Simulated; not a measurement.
# Mo, first-principles data

Mo:
```
CELL_PARAMETERS angstrom
     -1.55576     1.55576     1.55576
      1.55576    -1.55576     1.55576
      1.55576     1.55576    -1.55576
ATOMIC_POSITIONS crystal
  Mo 0.00000 0.00000 0.00000
```

Space group Im-3m (No. 229), bcc (W type); conventional cell a = b = c = 3.1115 Å, α = β = γ = 90.00°.

Method: LDA in a plane-wave PAW code. The cell and atoms are relaxed at this level. Other levels are named where they apply.

### Cell and energy

- Volume per atom: 15.06 Å³
- Density: 10.58 g/cm³

### Electronic structure

- Electronic character: metallic (no gap)
- Density of states at the Fermi level: 0.60 states/eV per atom (mean over ±0.08 eV)

### Mechanics

- Bulk modulus (Birch–Murnaghan fit) = 294 GPa
- Pressure derivative B′ = 4.3
- Elastic constants (relaxed ions, GPa) = C11 = 511, C12 = 183, C44 = 106
- Mechanical stability = stable (all eigenvalues of C positive)
- Hill bulk and shear moduli = 292 and 126 GPa
- Young's modulus = 331 GPa
- Poisson's ratio = 0.31
- Debye temperature from the elastic constants = 466 K

Measured values beside these (the calculation is for a static lattice, so differences also hold thermal and zero-point effects unless the basis says static lattice):

| quantity | measured | LDA | basis and source |
|---|---|---|---|
| a (Å) | 3.141 | 3.112 | static lattice; 0 K; static lattice: zero-point anharmonic expansion removed; as given in Daniel Mejia-Rodriguez, S. B. Trickey, Physical review. B. (2018), arXiv:1807.09216 |
| B₀ (GPa) | 265 | 294 | static lattice; 0 K; zero-point energy and finite temperature contributions removed; as given in Vázquez-Parga, Fernández-Martínez, Viñes, J. Chem. Theory Comput. (2023), doi:10.1021/acs.jctc.3c00612 |
| C11 (GPa) | 478 | 511 | 0 K or low temperature; 0 K; as given in X. Gong, A. Dal Corso, The Journal of Chemical Physics (2024), arXiv:2406.16634 |
| C12 (GPa) | 160 | 183 | 0 K or low temperature; 0 K; as given in X. Gong, A. Dal Corso, The Journal of Chemical Physics (2024), arXiv:2406.16634 |
| C44 (GPa) | 112 | 106 | 0 K or low temperature; 0 K; as given in X. Gong, A. Dal Corso, The Journal of Chemical Physics (2024), arXiv:2406.16634 |

The cell was relaxed with LDA under the symmetry of its start. No spin polarisation was allowed. As this level gives no gap, shear constants depend on the k-mesh and smearing (Fermi–Dirac, 0.1 eV here). Scalar-relativistic: spin–orbit coupling is off unless named, which matters more the heavier the elements.

Potentials: the earlier of the program's two PAW sets. The files were generated under PBE; for other functionals the program regenerates the frozen cores, and for LDA and PBEsol the local potential too.
